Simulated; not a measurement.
# H2F (doublet): one geometry, many settings at distance H1–H2 along a hydrogen transfer = 0.693 Å

Aim: run H2F (doublet) at one geometry under a spread of methods and options, and see what each costs and gives.

Program: an electronic-structure code, Gaussian basis. Level of theory: the settings change from run to run. These are calculated values, not measurements.

3 further runs of the same task are left out: 3 that didn't finish.

### Step 1. The geometry

The geometry derives from fragments relaxed apart (PBE0/def2-TZVP) and kept rigid, so it is no stationary point. A hydrogen atom is moved between rigid fragments.

3 atoms, charge 0, spin multiplicity 2.

Atoms are counted from 1 here; the program's logs count them from 0.

Bond lengths: H1–H2 0.693 Å.

As a file:

```
atom   x (Å)   y (Å)    z (Å)
  H1  0.0000  0.0000  -0.8647
  H2  0.0000  0.0000  -0.1717
  F3  0.0000  0.0000   1.0363
```

### Step 2. CISD/cc-pVDZ

in.yaml

```yaml
crystal:
  periodic: [false, false, false]
  atoms:
    - {symbol: H, position_ang: [0.000000, 0.000000, -0.864667]}
    - {symbol: H, position_ang: [0.000000, 0.000000, -0.171667]}
    - {symbol: F, position_ang: [0.000000, 0.000000, 1.036333]}
basis:
  gaussian: {orbitals: cc-pVDZ}
magnetization: {spin_polarized: false, initial_magnetization: 1}
correlation: {active_space: {ras: {orbitals: [4, 1, 18], electrons: 9, max_holes: 2, max_particles: 2}, fixed_orbitals: true}}
```

Run with:

```console
$ dft run in.yaml --threads 1 --pin off --events-out ev --progress --plain --max-ram 2393MiB
```

The program printed:

```text
Functional definition: HF
  name "HF"
  cite "Fock, Z. Phys. 61, 126 (1930) doi:10.1007/BF01340294"
  parent pbe
  exchange = exact_x
  correlation = 0
213 factors; integrals over basis functions are off by at most 1.3e-3 eV
mean field evaluation 1: about -2731.5758 eV, gradient 1.9e1 eV
mean field evaluation 2: about -2731.5761 eV, gradient 1.9e1 eV
mean field evaluation 4: about -2733.0741 eV, gradient 4.1e0 eV
mean field evaluation 8: about -2733.3348 eV, gradient 3.3e-1 eV
mean field evaluation 16: about -2733.2275 eV, gradient 2.1e0 eV
mean field evaluation 32: about -2733.3230 eV, gradient 3.2e-1 eV
mean field -2733.33501842 eV, -100.4482092059 hartree, gradient 3.2e-6 eV, S^2 0.750000; 5 other end points of the search recorded, 0 dependent functions left out
reference -2733.33501842 eV, -100.4482092059 hartree; 6, 5 occupied and 18, 19 virtual orbitals, 213 factors
state -2739.00947774 eV, -100.6567417395 hartree
Total energy: -2739.00947774 eV, -100.6567417395 hartree
```

Run time: 0.42 s. Hardware: 1 thread of Intel Xeon 6975P-C, shared host.

From the report: 3,800 determinants.

### Step 3. CASCI(5,8)/6-31G

in.yaml

```yaml
crystal:
  periodic: [false, false, false]
  atoms:
    - {symbol: H, position_ang: [0.000000, 0.000000, -0.864667]}
    - {symbol: H, position_ang: [0.000000, 0.000000, -0.171667]}
    - {symbol: F, position_ang: [0.000000, 0.000000, 1.036333]}
basis:
  gaussian: {orbitals: 6-31G}
magnetization: {spin_polarized: false, initial_magnetization: 1}
hamiltonian: {pseudopotentials: {relativity: scalar}}
correlation: {active_space: {window: {electrons: 5, orbitals: 8}, fixed_orbitals: true}}
```

The command is unchanged.

The program printed:

```text
Functional definition: HF
  name "HF"
  cite "Fock, Z. Phys. 61, 126 (1930) doi:10.1007/BF01340294"
  parent pbe
  exchange = exact_x
  correlation = 0
139 factors; integrals over basis functions are off by at most 1.2e-3 eV
mean field evaluation 1: about -2733.1651 eV, gradient 1.9e1 eV
mean field evaluation 2: about -2733.1666 eV, gradient 1.9e1 eV
mean field evaluation 4: about -2734.8098 eV, gradient 4.5e0 eV
mean field evaluation 8: about -2735.1111 eV, gradient 2.1e-1 eV
mean field evaluation 16: about -2735.0142 eV, gradient 1.4e0 eV
mean field evaluation 32: about -2734.9881 eV, gradient 5.2e0 eV
mean field -2735.11197746 eV, -100.5135112461 hartree, gradient 2.3e-6 eV, S^2 0.750000; 5 other end points of the search recorded, 0 dependent functions left out
reference -2735.11197746 eV, -100.5135112461 hartree; 6, 5 occupied and 7, 8 virtual orbitals, 139 factors
state -2736.37414085 eV, -100.5598948952 hartree
Total energy: -2736.37414085 eV, -100.5598948952 hartree
Relativity: scalar
```

Run time: 0.09 s. Hardware: 1 thread of Intel Xeon 6975P-C, shared host.

From the report: 384 determinants; active occupations 1.99, 1.99, 1.00, 0.01, 0.01, 0.00, 0.00, 0.00.

### Step 4. BCCD(T) on ROHF/6-31G

in.yaml, as its differences from that of step 3:

```diff
@@ -9,3 +9,3 @@
 magnetization: {spin_polarized: false, initial_magnetization: 1}
-hamiltonian: {pseudopotentials: {relativity: scalar}}
-correlation: {active_space: {window: {electrons: 5, orbitals: 8}, fixed_orbitals: true}}
+correlation: {method: bccd_t, electrons: outside_noble_gas}
+scf: {lower_state_search: off}
```

Launched as before.

The program printed, shortened:

```text
Functional definition: HF
  name "HF"
  cite "Fock, Z. Phys. 61, 126 (1930) doi:10.1007/BF01340294"
  parent pbe
[...]
139 factors; integrals over basis functions are off by at most 1.2e-3 eV
[...]
mean field -2732.89830715 eV, -100.4321603626 hartree, gradient 2.2e-6 eV, S^2 0.750000; 0 other end points of the search recorded, 0 dependent functions left out
1 core orbitals not correlated: weight in the atoms' cores, before any rotation towards them, 1.000 or more for the frozen orbitals, at most 0.000 for the correlated occupied ones
reference -2732.89830715 eV, -100.4321603626 hartree; 5, 4 occupied and 7, 8 virtual orbitals, 139 factors
second order -3.07357791 eV of doubles, -0.10611376 eV of singles
cycle   1  -3.40739467 eV  change   -2.2e-1 eV  update   6.1e-2
[...]
cycle   9  -3.60592839 eV  change    1.4e-6 eV  update   7.1e-6
perturbative correction -0.03218450 eV, -0.0011827587 hartree
Total energy: -2736.53642004 eV, -100.5658585455 hartree
Checks for a lower state left out: stability, starts, cluster_reference, orbital_swaps, neighbouring_geometries, increment
```

It took 0.24 s on 1 thread of Intel Xeon 6975P-C, shared host.

From the report: correlation -3.6381 eV; largest double amplitude 0.06.

### Step 5. NEVPT4(SD)(7,5)/cc-pVDZ

in.yaml, as its differences from that of step 4:

```diff
@@ -7,5 +7,4 @@
 basis:
-  gaussian: {orbitals: 6-31G}
+  gaussian: {orbitals: cc-pVDZ}
 magnetization: {spin_polarized: false, initial_magnetization: 1}
-correlation: {method: bccd_t, electrons: outside_noble_gas}
-scf: {lower_state_search: off}
+correlation: {method: fic_nevpt4_sd, electrons: outside_noble_gas, active_space: {window: {electrons: 7, orbitals: 5}}}
```

The command is unchanged.

The program printed:

```text
Functional definition: HF
  name "HF"
  cite "Fock, Z. Phys. 61, 126 (1930) doi:10.1007/BF01340294"
  parent pbe
  exchange = exact_x
  correlation = 0
213 factors; integrals over basis functions are off by at most 1.3e-3 eV
mean field evaluation 1: about -2731.5758 eV, gradient 1.9e1 eV
mean field evaluation 2: about -2731.5761 eV, gradient 1.9e1 eV
mean field evaluation 4: about -2733.0741 eV, gradient 4.1e0 eV
mean field evaluation 8: about -2733.3348 eV, gradient 3.3e-1 eV
mean field evaluation 16: about -2733.2275 eV, gradient 2.1e0 eV
mean field evaluation 32: about -2733.3230 eV, gradient 3.2e-1 eV
mean field -2733.33501842 eV, -100.4482092059 hartree, gradient 3.2e-6 eV, S^2 0.750000; 5 other end points of the search recorded, 0 dependent functions left out
reference -2733.33501842 eV, -100.4482092059 hartree; 6, 5 occupied and 18, 19 virtual orbitals, 213 factors
state -2734.10972882 eV, -100.4766792880 hartree
state -2734.10972882 eV, -100.4766792880 hartree; corrected -2739.26192374 eV, -100.6660189589 hartree
Total energy: -2739.26192374 eV, -100.6660189589 hartree
```

Wall time 0.42 s (1 thread of Intel Xeon 6975P-C, shared host).

From the report: 28 determinants; active occupations 2.00, 2.00, 1.97, 1.00, 0.03.

### Step 6. The runs in one table

Where basis and cores are those of an earlier FCI/6-31G run (-2736.5473 eV), and the state is the same kind, the miss against it is given.

```
                            level         correlated  functions  energy (eV)  from FCI (meV)    time
                     CISD/cc-pVDZ  outside noble gas         24   -2739.0095                  0.42 s
CASCI(5,8)/6-31G (relativity set)                            13   -2736.3741                  0.09 s
            BCCD(T) on ROHF/6-31G  outside noble gas         13   -2736.5364            10.9  0.24 s
          NEVPT4(SD)(7,5)/cc-pVDZ  outside noble gas         24   -2739.2619                  0.42 s
```

### Step 7. Summary of results

| quantity | value |
| --- | --- |
| runs | 4 |
| quickest | CASCI(5,8)/6-31G (relativity set), 0.09 s |
| slowest | CISD/cc-pVDZ, 0.42 s |

What this shows: Total energies in different bases, with other cores or another treatment of relativity can't be set against each other. CISD/cc-pVDZ took 5 times as long as CASCI(5,8)/6-31G (relativity set); the jobs differ in more than the method.
